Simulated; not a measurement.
Rock-salt RbF was calculated with r²SCAN (PAW).

Settings: plane-wave cutoff 560 eV, 10×10×10 k mesh, Fermi–Dirac smearing 0.01 eV, scalar-relativistic PAW data made under PBE.

The cell is scaled about its equilibrium volume:

```
V (Å³/atom)  P (GPa)  direct gap at Γ (eV)  smallest gap on the k mesh (eV)
-----------  -------  --------------------  -------------------------------
21.036          2.19                 6.801                            6.618
21.484          1.37                 6.687                            6.532
21.931          0.64                 6.578                            6.449
22.379          0.00                 6.474                            6.369
22.827         -0.57                 6.374                            6.291
23.274         -1.07                 6.279                            6.215
23.722         -1.52                 6.188                            6.142
```

The fundamental gap (6.37 eV at the equilibrium volume, with added k points) lies elsewhere than Γ–Γ.

Measured, for comparison: band gap 10.3 eV (temperature not stated, no zero-point or thermal correction; as tabulated in Aguado et al. (1998), arXiv:cond-mat/9809176).

Spin–orbit coupling is not included.
